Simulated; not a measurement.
System: chalcopyrite AgGaSe₂. Method: PBE-D3(BJ) (PAW).

Numerical settings: plane-wave cutoff 520 eV, 8×8×8 k mesh, Fermi–Dirac smearing 0.01 eV, no spin polarisation, scalar-relativistic PAW data made under PBE.

Response to compression and expansion:

Shape and atoms are relaxed at each volume.

| V (Å³/atom) | P (GPa) | direct gap at Γ (eV) | c (Å) | a (Å) |
|---|---|---|---|---|
| 23.667 | 2.56 | 0.432 | 10.819 | 5.916 |
| 24.160 | 1.20 | 0.375 | 10.939 | 5.945 |
| 24.653 | -0.01 | 0.321 | 11.046 | 5.976 |
| 25.146 | -1.08 | 0.272 | 11.135 | 6.011 |
| 25.639 | -2.04 | 0.226 | 11.231 | 6.044 |

A straight line through the gaps at Γ against ln V gives a volume deformation potential dE_g(Γ)/d ln V of -2.6 eV: the gap at Γ widens under compression.

Measured, for comparison: band gap 1.83 eV (temperature not stated, not corrected to a static lattice, direct or pseudo-direct at Γ; as tabulated in Ghosh et al. (2024), arXiv:2401.16805).

Note: the bulk modulus comes from volumes at which shape and atoms were relaxed.

Spin–orbit coupling is not included.

The program is a quantum-chemistry and plane-wave code.
